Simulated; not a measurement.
YN (rock salt, space group No. 225), plane-wave PAW r²SCAN, all energies at zero smearing, with the estimated change up to a 700 eV cutoff added, with one set of potentials and settings (totals compare only within such a set). Cell of 2 atoms (1 N, 1 Y): -4248.481 eV.

```json
[
 {"element": "N", "reference phase": "Pa-3, 8 atoms in the cell", "E (eV/atom)": "-384.8315"},
 {"element": "Y", "reference phase": "P6_3/mmc, 2 atoms in the cell", "E (eV/atom)": "-3859.7073"}
]
```

Formation energy per atom, worked out: (-4248.481 − 1×(-384.8315) − 1×(-3859.7073))/2 = -1.971 eV/atom (-190 kJ per mol of atoms), at 0 K, without zero-point energy or fitted corrections.

Measured, for comparison: ΔH_f (eV/atom) -1.55 [room temperature; 298 K; as given in Rico Friedrich, Stefano Curtarolo, The Journal of Chemical Physics (2024), arXiv:2310.18187] against -1.97. The calculation is for a static lattice.

Space group Fm-3m (rock salt). The cell was relaxed with r²SCAN under the symmetry of its start. The run is not spin-polarised. The references are the lowest solids computed at this level, not always the standard phases (solids in place of the gases).

Potentials: the later of the program's two PAW sets.
